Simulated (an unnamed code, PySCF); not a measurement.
Species: HS, charge 0, doublet. HS (SMILES [SH], doublet).
B3LYP-D3(BJ)/def2-TZVP minimum from the unnamed code:
```
S
H 1 1.3473
```
Charge 0, spin multiplicity 2.

Property: enthalpy of formation at 298 K (by atomisation, with ideal-gas terms from PySCF's Hessian at B3LYP-D3(BJ)/def2-TZVP and the atoms' measured values of the G2/97 table; no spin-orbit terms), in kcal/mol. Open shells are spin-unrestricted; no spin-orbit coupling. CBS(X,Y): correlation extrapolated as X^-3, Hartree-Fock from the larger set (Q,5: extrapolated as (X+1)exp(-9√X)). A bracket is a step between two methods taken in the basis named. The functionals are non-relativistic, so their misses hold any scalar relativity. Double hybrids freeze cores in their MP2 part. 'core' is core correlation in cc-pwCVTZ (1s frozen past Ne), 'X2C' scalar relativity in cc-pVTZ-DK, both at CCSD(T). Full CI freezes restricted core orbitals, also for open shells; the composite that ends in it estimates full CI at the basis-set limit. For partners of very few electrons the exact lower level stands in for a higher one.

Measured: 34.2 kcal/mol, 143.1 kJ/mol (G2/97 table in ASE (Curtiss et al.)); the calculations lack spin-orbit terms: the atoms' would raise the computed values, while that of the radical itself (a ²Π state) would lower them and largely cancel the rise.

Task: How far off this value is PBE/def2-TZVPD (unnamed code), in which direction, and which of these levels come nearer: r2SCAN/def2-TZVPD, PBE0/def2-TZVPD, wB97M-V/def2-TZVPD, B2PLYP/def2-TZVPD, CCSD(T)/CBS(cc-pV(Q+d)Z,cc-pV(5+d)Z) + core + X2C?

Result: PBE gives 33.1 kcal/mol, 1.1 kcal/mol below it. Errors of the others: r2SCAN/def2-TZVPD (unnamed code) -1.6; PBE0/def2-TZVPD (unnamed code) 0.3; wB97M-V/def2-TZVPD (unnamed code) -1.7; B2PLYP/def2-TZVPD (unnamed code) 1.1; CCSD(T)/CBS(cc-pV(Q+d)Z,cc-pV(5+d)Z) + core + X2C (unnamed code) -0.6; CCSD(T)/CBS(cc-pV(Q+d)Z,cc-pV(5+d)Z) + [CCSDT(Q) - CCSD(T)]/cc-pV(5+d)Z + [FCI - CCSDT(Q)]/cc-pV(D+d)Z + core + X2C (unnamed code) -0.7 kcal/mol. Nearer than PBE: PBE0/def2-TZVPD, CCSD(T)/CBS(cc-pV(Q+d)Z,cc-pV(5+d)Z) + core + X2C, CCSD(T)/CBS(cc-pV(Q+d)Z,cc-pV(5+d)Z) + [CCSDT(Q) - CCSD(T)]/cc-pV(5+d)Z + [FCI - CCSDT(Q)]/cc-pV(D+d)Z + core + X2C.
